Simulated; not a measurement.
# HClF radical: geometry and frequencies at several levels

Wanted for HClF radical: geometry and frequencies at several levels. Spin multiplicity 2.

Method: the levels named in each step.

## 1. The structure to begin with

Bond lengths: F1–H3 0.933 Å.

As a file:

```xyz
3

F     2.1124   -0.2155    0.5935
Cl   -1.1969    0.1433   -0.3205
H     2.2825   -0.9787    0.0854
```

## 2. A rough first relaxation, PBE-D4/def2-SVP

Contents of input.yaml:

```yaml
crystal:
  periodic: [false, false, false]
  atoms:
    - { symbol: F, position_ang: [2.11242, -0.21546, 0.5935] }
    - { symbol: Cl, position_ang: [-1.19689, 0.14329, -0.32047] }
    - { symbol: H, position_ang: [2.2825, -0.97873, 0.08542] }
magnetization:
  spin_polarized: true
  initial_magnetization: 1
basis:
  gaussian: { orbitals: def2-SVP }
hamiltonian:
  xc: pbe
  dispersion: d4
relax:
  f_tol: 0.03
  max_steps: 200
```

On the command line:

```
$ dft run input.yaml --threads 1 --pin off --max-ram 2560MiB --backend cpu --events-out ev --progress --plain --runs-dir out
```

After this run come: Relaxation, HF/STO-3G; Frequencies, HF/STO-3G; Relaxation, HF/6-31G*; Frequencies, HF/6-31G*; Relaxation, LDA/def2-SVP; Frequencies, LDA/def2-SVP; Relaxation, PBE-D4/def2-SVP; Frequencies, PBE-D4/def2-SVP; Relaxation, PBE0-D4/def2-TZVPP; Relaxation, MP2/def2-TZVPP; Frequencies, MP2/def2-TZVPP.

Q: Predict the outcome of this session. Wanted: F1–H3 at MP2/def2-TZVPP; frequencies at MP2/def2-TZVPP.

The runs gave:

| quantity | value |
| --- | --- |
| F1–H3 at MP2/def2-TZVPP | 0.919 Å |
| frequencies at MP2/def2-TZVPP | 68 to 4139 cm⁻¹ |

The F–H distance spreads over 0.045 Å, from HF/6-31G* (shortest) to LDA/def2-SVP. A measured dipole moment of ClFH is 1.9 D (0.4 K; molecule matrix; “Entrance Channel X-HF (X=Cl, Br, and I) Complexes studied by High-Resolution Infrared Laser Spectroscopy in Helium Nanodroplets”, 2006, arxiv:physics/0608168); the calculated 1.89 D misses it by -0.7 %. That is MP2/def2-TZVPP. No mode is imaginary, so the geometry is a minimum.

**Sources of the measured values.**

From “Entrance Channel X-HF (X=Cl, Br, and I) Complexes studied by High-Resolution Infrared Laser Spectroscopy in Helium Nanodroplets”, 2006, arxiv:physics/0608168, for molecules in a matrix of ClFH at 0.4 K: dipole moment 1.9 D.

Time and hardware: 10 of the runs behind this (inputs of 3 atoms) took 4.2 s to 2.1 min of wall time each (median 12 s), on one thread of Intel Xeon at 2.5 GHz (Skylake/Cascade Lake). Of these: LDA/def2-SVP vibrational analysis, 9.1 s; LDA/def2-SVP relaxation, 9.7 s; PBE-D4/def2-SVP relaxation, 15 s; PBE-D4/def2-SVP vibrational analysis, 16 s; MP2/def2-TZVPP vibrational analysis, 82 s; MP2/def2-TZVPP relaxation, 2.1 min. The times give a sense of scale, and aren't a controlled comparison. The hosts were shared, so the times are rough. The program was a development build.
